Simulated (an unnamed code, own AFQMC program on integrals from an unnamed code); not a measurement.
# AlO (doublet): AFQMC on the coupled-cluster ladder as a fragment species, def2-TZVP, part 2 of 2

unnamed code, Gaussian basis, and an in-house AFQMC program on its integrals; all values are calculated; def2-TZVP, frozen cores. Earlier steps stand in the parts before.

## Step 9: CCSDT(Q) on UHF

The input, in.yaml:

```yaml
crystal:
  periodic: [false, false, false]
  atoms:
    - {symbol: O, position_ang: [-1.627878, -1.423000, -0.660158]}
    - {symbol: Al, position_ang: [-0.451972, -0.395810, -0.182372]}
basis:
  gaussian: {orbitals: def2-TZVP}
magnetization: {spin_polarized: true, initial_magnetization: 1}
correlation: {method: ccsdt_q, electrons: outside_noble_gas}
```

Launch:

```console
> dft run in.yaml --threads 1 --pin off --events-out ev --progress --plain --max-ram 16896MiB --backend cuda --devices 0, --max-vram 18GiB
```

Output (excerpt; [...] marks lines left out):

```text
Functional definition: HF
  name "HF"
  cite "Fock, Z. Phys. 61, 126 (1930) doi:10.1007/BF01340294"
  parent pbe
[...]
791 factors; integrals over basis functions are off by at most 1.7e-7 eV
[...]
mean field -8620.32507342 eV, -316.7911033818 hartree, gradient 2.3e-6 eV, S^2 0.916112; 21 other end points of the search recorded, 0 dependent functions left out
determinant -8620.32507342 eV, -316.7911033818 hartree, with singles and doubles -8627.38754107 eV, -317.0506442809 hartree
determinant -8620.29981978 eV, -316.7901753277 hartree, with singles and doubles -8627.34385513 eV, -317.0490388522 hartree
determinant -8619.97968509 eV, -316.7784105949 hartree, with singles and doubles -8627.86012327 eV, -317.0680113565 hartree
determinant -8617.90962461 eV, -316.7023372756 hartree, with singles and doubles -8624.00693175 eV, -316.9264091799 hartree
determinant -8617.20298501 eV, -316.6763687492 hartree, with singles and doubles -8623.72333024 eV, -316.9159870169 hartree
determinant -8620.32507342 eV, -316.7911033818 hartree, with singles and doubles -8627.29392598 eV, -317.0472039899 hartree
determinant -8620.29981978 eV, -316.7901753277 hartree, with singles and doubles -8627.29896093 eV, -317.0473890209 hartree
determinant -8619.97968509 eV, -316.7784105949 hartree, with singles and doubles -8627.89752627 eV, -317.0693858914 hartree
6 core orbitals not correlated: weight in the atoms' cores, before any rotation towards them, 1.000 or more for the frozen orbitals, at most 0.000 for the correlated occupied ones
reference -8619.97968509 eV, -316.7784105949 hartree; 5, 4 occupied and 57, 58 virtual orbitals, 791 factors
second order -7.07703254 eV of doubles, -0.00000000 eV of singles
cycle   1  -7.17833572 eV  change   -1.0e-1 eV  update   1.3e-1
[...]
cycle  26  -8.36673741 eV  change   -1.6e-7 eV  update   2.3e-7
perturbative correction -0.06987475 eV, -0.0025678497 hartree
Total energy: -8628.41629725 eV, -317.0884503731 hartree
```

Wall time 18 s (1 × NVIDIA H100 80GB HBM3 with 1 thread of AMD EPYC 7R13 (Zen 3), shared host); peak host memory 1.6 GiB.

From the report: ⟨S²⟩ of the determinant 0.807 (pure doublet: 0.75); correlation -8.4366 eV; T1 0.114; largest double amplitude 0.11.

## Step 10: CCSD(T) on UHF

The input, in.yaml:

```yaml
crystal:
  periodic: [false, false, false]
  atoms:
    - {symbol: O, position_ang: [-1.627878, -1.423000, -0.660158]}
    - {symbol: Al, position_ang: [-0.451972, -0.395810, -0.182372]}
basis:
  gaussian: {orbitals: def2-TZVPP}
magnetization: {spin_polarized: true, initial_magnetization: 1}
correlation: {method: ccsd_t, electrons: outside_noble_gas}
```

Same command.

Output (excerpt; [...] marks lines left out):

```text
Functional definition: HF
  name "HF"
  cite "Fock, Z. Phys. 61, 126 (1930) doi:10.1007/BF01340294"
  parent pbe
[...]
462 factors; integrals over basis functions are off by at most 1.1e-3 eV
[...]
mean field -8620.32776973 eV, -316.7912024695 hartree, gradient 3.1e-6 eV, S^2 0.916740; 20 other end points of the search recorded, 0 dependent functions left out
determinant -8620.32776973 eV, -316.7912024695 hartree, with singles and doubles -8627.40674417 eV, -317.0513499819 hartree
determinant -8620.30237030 eV, -316.7902690578 hartree, with singles and doubles -8627.36325574 eV, -317.0497518117 hartree
determinant -8619.98290248 eV, -316.7785288319 hartree, with singles and doubles -8627.87896057 eV, -317.0687036146 hartree
determinant -8617.91318591 eV, -316.7024681510 hartree, with singles and doubles -8624.02261881 eV, -316.9269856686 hartree
determinant -8617.20638351 eV, -316.6764936418 hartree, with singles and doubles -8623.73853730 eV, -316.9165458659 hartree
determinant -8620.32776973 eV, -316.7912024695 hartree, with singles and doubles -8627.31279326 eV, -317.0478973498 hartree
determinant -8620.30237030 eV, -316.7902690578 hartree, with singles and doubles -8627.31793582 eV, -317.0480863353 hartree
determinant -8619.98290248 eV, -316.7785288319 hartree, with singles and doubles -8627.91553172 eV, -317.0700475794 hartree
6 core orbitals not correlated: weight in the atoms' cores, before any rotation towards them, 1.000 or more for the frozen orbitals, at most 0.000 for the correlated occupied ones
reference -8619.98290248 eV, -316.7785288319 hartree; 5, 4 occupied and 62, 63 virtual orbitals, 462 factors
second order -7.09740086 eV of doubles, -0.00000000 eV of singles
cycle   1  -7.93262947 eV  change   -2.3e-7 eV  update   2.8e-6
perturbative correction -0.36927311 eV, -0.0135705365 hartree
Total energy: -8628.28480506 eV, -317.0836181244 hartree
```

It took 24 s on 1 × NVIDIA H100 80GB HBM3 with 1 thread of AMD EPYC 7R13 (Zen 3), shared host; peak host memory 1.6 GiB.

From the report: ⟨S²⟩ of the determinant 0.807 (pure doublet: 0.75); correlation -8.3019 eV; T1 0.102; largest double amplitude 0.08.

## Step 11: CCSD(T) on UHF

in.yaml: that of step 10 with these lines changed.

```diff
@@ -6,3 +6,3 @@
 basis:
-  gaussian: {orbitals: def2-TZVPP}
+  gaussian: {orbitals: "def2-QZVPP.json"}
 magnetization: {spin_polarized: true, initial_magnetization: 1}
```

Launched as before.

Output (excerpt; [...] marks lines left out):

```text
Functional definition: HF
  name "HF"
  cite "Fock, Z. Phys. 61, 126 (1930) doi:10.1007/BF01340294"
  parent pbe
[...]
774 factors; integrals over basis functions are off by at most 7.6e-4 eV
[...]
mean field -8620.61068157 eV, -316.8015992880 hartree, gradient 1.4e-6 eV, S^2 0.924249; 21 other end points of the search recorded, 0 dependent functions left out
determinant -8620.61068157 eV, -316.8015992880 hartree, with singles and doubles -8628.28746679 eV, -317.0837159412 hartree
determinant -8620.58310917 eV, -316.8005860208 hartree, with singles and doubles -8628.23918212 eV, -317.0819415122 hartree
determinant -8620.27194252 eV, -316.7891508575 hartree, with singles and doubles -8628.75987544 eV, -317.1010766389 hartree
determinant -8618.23205659 eV, -316.7141864323 hartree, with singles and doubles -8624.88940802 eV, -316.9588395849 hartree
[...]
determinant -8615.74851881 eV, -316.6229181023 hartree, with singles and doubles -8622.69658477 eV, -316.8782548167 hartree
determinant -8620.61068157 eV, -316.8015992880 hartree, with singles and doubles -8628.10026387 eV, -317.0768363608 hartree
determinant -8620.58310917 eV, -316.8005860208 hartree, with singles and doubles -8628.10579236 eV, -317.0770395291 hartree
determinant -8620.27194252 eV, -316.7891508575 hartree, with singles and doubles -8628.73179179 eV, -317.1000445838 hartree
6 core orbitals not correlated: weight in the atoms' cores, before any rotation towards them, 1.000 or more for the frozen orbitals, at most 0.000 for the correlated occupied ones
reference -8620.27194252 eV, -316.7891508575 hartree; 5, 4 occupied and 116, 117 virtual orbitals, 774 factors
second order -7.69979528 eV of doubles, -0.00000000 eV of singles
cycle   1  -8.45984958 eV  change   -3.1e-7 eV  update   7.1e-6
perturbative correction -0.42014140 eV, -0.0154399118 hartree
Total energy: -8629.15193351 eV, -317.1154845071 hartree
```

Run time: 31 s. Hardware: 1 × NVIDIA H100 80GB HBM3 with 1 thread of AMD EPYC 7R13 (Zen 3), shared host; peak host memory 1.6 GiB.

From the report: ⟨S²⟩ of the determinant 0.809 (pure doublet: 0.75); correlation -8.8800 eV; T1 0.104; largest double amplitude 0.06.

## Step 12: Phaseless AFQMC, CISD trial on UHF

It reads the integrals that the CCSD(T) run on this determinant wrote.

Launch:

```console
> afqmc ham --method phaseless --trial cisd --walkers 4000 --populations 20 --least-time 60 --time-step 0.005 --steps-per-block 50 --equilibration-blocks 28 --max-blocks 4000 --target-error 0.00018 --factor-cut 1e-05 --start spin_pure --seed 938 --release-times 0.24,0.51,0.99,1.62,2.4 --release-step 0.03 --release-every 3 --taylor-order 6
```

Output:

```text
orbitals 62  electrons 5 4  factors 429 of 432
reference energy -316.77840861 Eh
CCSD correlation -0.29097534 Eh in 15 cycles, weight of the determinant in the CISD state 0.7299
energy of the start -317.067505 Eh
 block  time / (1/Eh)  mean weight  energy / Eh
     1     0.250  0.9994  -317.068479
     2     0.500  0.9993  -317.072009
     3     0.750  0.9999  -317.074302
     4     1.000  0.9998  -317.076646
     5     1.250  1.0001  -317.077605
     6     1.500  0.9998  -317.077697
     7     1.750  1.0006  -317.079995
     8     2.000  0.9996  -317.079205
     9     2.250  0.9994  -317.080433
    10     2.500  0.9996  -317.082549
    13     3.250  0.9999  -317.082740
    17     4.250  1.0000  -317.082234
    21     5.250  1.0003  -317.082840
    25     6.250  1.0000  -317.084853
    29     7.250  0.9993  -317.084859
    33     8.250  1.0002  -317.083786
    37     9.250  0.9998  -317.084753
    41    10.250  0.9996  -317.083484
    45    11.250  0.9998  -317.086175
    49    12.250  0.9999  -317.083529
    53    13.250  1.0005  -317.085572
    57    14.250  1.0001  -317.083135
    61    15.250  1.0003  -317.083439
    65    16.250  0.9997  -317.085238
    69    17.250  1.0000  -317.082834
    73    18.250  1.0000  -317.084110
    77    19.250  0.9999  -317.083685
    81    20.250  1.0006  -317.082578
    85    21.250  0.9999  -317.084235
    89    22.250  1.0001  -317.086701
    93    23.250  0.9998  -317.085363
    97    24.250  0.9999  -317.083155
   101    25.250  1.0000  -317.082603
   105    26.250  1.0002  -317.082759
   109    27.250  0.9998  -317.083916
   113    28.250  0.9998  -317.084582
   117    29.250  1.0005  -317.086181
   121    30.250  0.9998  -317.083001
   125    31.250  1.0002  -317.084234
   129    32.250  1.0002  -317.085244
   133    33.250  0.9999  -317.081850
   137    34.250  0.9998  -317.084910
   141    35.250  1.0004  -317.083461
   145    36.250  0.9999  -317.083501
   149    37.250  1.0000  -317.082036
   153    38.250  0.9999  -317.081950
   157    39.250  0.9999  -317.084623
   161    40.250  0.9997  -317.081417
   165    41.250  0.9994  -317.084099
   169    42.250  0.9998  -317.083178
   173    43.250  1.0002  -317.083428
error from the spread of 20 populations
released: time / (1/Eh)  energy / Eh  error  mean overlap
  0.24  -317.084092  0.000351  0.9993
  0.51  -317.084506  0.000221  0.9960
  0.99  -317.084785  0.000214  0.9930
  1.62  -317.086529  0.000918  0.9903
  2.40  -317.085189  0.000503  0.9819
energy -317.083942 +/- 0.000250 Eh
```

Energy -8628.2936 ± 0.0068 eV. Caveats: constraint bias not in the error.

## Step 13: All levels side by side

On the UHF determinant, counted from CCSDT(Q) (a yardstick, not exact):

```csv
level,energy (eV),from CCSDT(Q) (meV),statistical error (meV)
HF,-8619.9796,+8436.7,
MP2,-8627.0566,+1359.7,
CCSD,-8627.8975,+518.8,
CCSD(T),-8628.2641,+152.2,
CCSDT(Q),-8628.4163,0.0,
"Phaseless AFQMC, CISD trial, step 0.005, 4000 walkers",-8628.2936,+122.7,6.8
```

The functionals' totals stand on their own zeros and serve differences with other points: PBE -8638.156 eV; r2SCAN -8642.031 eV; PBE0 -8638.328 eV; B3LYP -8644.370 eV; wB97M-V -8642.747 eV; B2PLYP -8639.369 eV.

## Step 14: Outcome

What follows sums up all 2 parts.

| quantity | value |
| --- | --- |
| CCSD(T) on UHF from CCSDT(Q) | +152.2 meV |
| Phaseless AFQMC, CISD trial on UHF from CCSDT(Q) | +122.7 ± 6.8 meV |

On UHF the phaseless walk with the CISD trial lies +122.7 meV from CCSDT(Q), 18 times its error bar. Error bars are statistical and leave out the constraint, the time step and what remains of the start.
